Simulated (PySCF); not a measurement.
# 2,4-Hexadiyne (C₆H₆): geometry, NMR shifts, spin-spin couplings, electronic excitations and core binding energies

Aim: predict the NMR shifts, spin-spin couplings, electronic excitations and core binding energies of 2,4-Hexadiyne (C₆H₆) (`CC#CC#CC`).

The runs use PySCF 2.14.0, with density-fitted response routines of our own; the level of theory stands in each step. All values are computed, except where a source is named. Atoms count from 0, in the outputs and in this text.

## 1. Starting geometry

12 atoms, charge 0, multiplicity 1; geometry from: MMFF94s.

Bonds of the start (Å): C0–C1 1.46, C1–C2 1.20, C2–C3 1.54, C3–C4 1.20, C4–C5 1.46, C0–H6 1.09, C0–H7 1.09, C0–H8 1.09, C5–H9 1.09, C5–H10 1.09, C5–H11 1.09.

## 2. Geometry optimisation at PBE0-D3(BJ)/def2-SVP

What the job is given:

```
{"job": {"xc": "PBE0", "basis": "def2-SVP", "d3": "d3bj", "grid": 1, "kind": "geom"}, "charge": 0, "multiplicity": 1}
C      2.819557    -1.937579     0.321775
C      1.618589    -1.112287     0.204032
C      0.632457    -0.434626     0.107352
C     -0.632463     0.434619    -0.016662
C     -1.618592     1.112283    -0.113343
C     -2.819556     1.937580    -0.231087
H      3.018673    -2.188221     1.368066
H      3.693773    -1.411460    -0.073368
H      2.705706    -2.872402    -0.235305
H     -2.722844     2.852479     0.361198
H     -2.994276     2.224427    -1.272426
H     -3.701026     1.395187     0.123897
```

**Question.** This job is followed by: GIAO PBE0/pcSseg-1 NMR shielding, non-relativistic, gas phase; B3LYP/pcJ-1 indirect spin-spin coupling, non-relativistic, gas phase; TDDFT CAM-B3LYP/def2-SVPD, vertical, gas phase, core orbitals frozen in the response; GIAO CAM-B3LYP/pcSseg-2 NMR shielding, non-relativistic, gas phase; delta-SCF UKS SCAN, pcX-2 on the ionised atom, pcseg-1 elsewhere, spin-free X2C. Predict these results of the whole session: point group; rotational constants (main isotopes); ¹³C shifts against TMS (PBE0/pcSseg-1, means over atoms taken as alike); ¹H shifts against TMS (PBE0/pcSseg-1, means over atoms taken as alike); largest coupling of the table (B3LYP/pcJ-1); lowest singlet (CAM-B3LYP/def2-SVPD); brightest single state of those computed; lowest triplet; vertical ionisation energy (ΔSCF); C1s binding energies, SCAN/pcX-2 (standing for 2 of 6 atoms); range of the shift of C1.

The runs gave:

| quantity | value |
| --- | --- |
| point group | D3d |
| rotational constants (main isotopes) | 79.12, 1.11, 1.11 GHz |
| ¹³C shifts against TMS (PBE0/pcSseg-1, means over atoms taken as alike) | 75.4, 72.1, 5.2 ppm |
| ¹H shifts against TMS (PBE0/pcSseg-1, means over atoms taken as alike) | 1.96 ppm |
| largest coupling of the table (B3LYP/pcJ-1) | ¹J(C,C) C1–C2, 217.7 Hz |
| lowest singlet (CAM-B3LYP/def2-SVPD) | 4.68 eV (265 nm), f = 0.000 |
| brightest single state of those computed | state 6, 6.94 eV, f = 0.002 |
| lowest triplet | 3.82 eV |
| vertical ionisation energy (ΔSCF) | 8.77 eV |
| C1s binding energies, SCAN/pcX-2 (standing for 2 of 6 atoms) | C0 291.55 eV |
| range of the shift of C1 | 75.4 to 78.0 ppm |

**Reading.** Over 4 steps the energy fell by 0.548 eV; of the close pairs, C2–C3 changed most, 1.540 to 1.371 Å. No frequency check was run at this level, so the end point may be a saddle. At PBE0/pcSseg-1: Shielding is most anisotropic at C1, C4 (span 270 ppm, paramagnetic term -160 ppm). In the run at B3LYP/pcJ-1, the largest coupling of the table is C1–C2 (mean over like pairs), 217.7 Hz, of which the Fermi-contact term gives 209.8 Hz. The lowest singlet, at 4.68 eV, is HOMO→LUMO 0.48, HOMO−1→LUMO+1 0.48 and is dark; of the 10 states computed, the strongest absorption comes from states 6 to 7 together at 6.94 eV. The lowest triplet lies 0.86 eV below the lowest singlet (triplets in Tamm-Dancoff, singlets in full TDDFT). ΔSCF puts the ionisation energy at 8.77 eV, 0.82 eV above −ε(HOMO). The dipole moment, 0.00 D, compares with 0.00 D measured (one conformer here). In ppm, C1 (with its like atoms) moves most: its shift spreads over 2.6 ppm, from 75.4 (PBE0/pcSseg-1) to 78.0 (CAM-B3LYP/pcSseg-2).

**Sources of the measured values.**

From NIST CCCBDB Release 22 (SRD 101), experimental dipoles, for the gas: dipole moment 0 D.

Cost: 6 timed runs behind this (inputs of 12 atoms) took 6.4 to 31 s of wall time each (median 14 s), on one thread (processor not recorded). For example: PBE0/pcSseg-1 NMR shielding, 6.4 s; PBE0-D3(BJ)/def2-SVP geometry optimisation, 13 s; B3LYP/pcJ-1 indirect spin-spin coupling, 15 s; TDDFT CAM-B3LYP/def2-SVPD, 21 s; CAM-B3LYP/pcSseg-2 NMR shielding, 31 s. Each time covers all that its run computed.
